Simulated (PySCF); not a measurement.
## trans-1,2-dichloroethene: ΔSCF against reference XPS values

What was measured (core binding energies): C 1s of C2/C3 292.34 eV [1]. Sources and the comparison follow the method.

Compound: trans-1,2-dichloroethene, C2H2Cl2.
Structure used (GFN2-xTB), in Å, numbered top down from 1:
```xyz
6
C2H2Cl2 angstrom
Cl    -2.0799    0.4758   -0.0118
C     -0.5710   -0.3336    0.0119
C      0.5716    0.3341   -0.0194
Cl     2.0809   -0.4748    0.0048
H     -0.6355   -1.4094    0.0550
H      0.6369    1.4099   -0.0620
```

Computed with PySCF 2.14.0, delta-SCF UKS SCAN, pcX-2 on the ionised atom, pcseg-1 elsewhere, spin-free X2C. These are vertical core ionisation energies against the vacuum level, from separate self-consistent calculations with and without the core hole.

```csv
atom,environment,level,this calculation (eV),reference (eV),difference (eV),source
C2/C3,vinylic C–Cl carbon,C 1s,292.32,292.34,-0.02,[1]
```

[1] measured, gas; Wang, Chong, Molecules 2025, 30, 2887 (The role of exchange energy in modeling core-electron binding energies of strongly polar bonds) Note: vertical.

Problem. How well does this level of theory reproduce the measurements here?

Solution. The one measured value differs by -0.02 eV, too little evidence for a typical error. The calculation is vertical and has no vibrational structure, and measured positions depend on the energy calibration.

Problem. What does the calculation give for the levels without a reference value here?

Solution. Cl1/Cl4 Cl 1s 2829.39 eV; Cl1/Cl4 Cl 2p3/2 206.80 eV.

The first atom of each set that the bonding makes equivalent was ionised and stands for the set. Spin–orbit coupling isn't in the SCF: each 2p doublet comes from a relaxed spin-free hole plus a matrix of the shell (mean-field spin–orbit coupling and the ground-state 2p splitting), with 2p3/2 averaged over its two sublevels. 2p1/2 minus 2p3/2 (ligand field included): Cl 1.65 eV. Geometry: GFN2-xTB; no solvent, vibrations or thermal averaging.

Run time: the PySCF run behind this (6 atoms in its input) took 4.7 s (wall time) on one thread (processor not recorded).
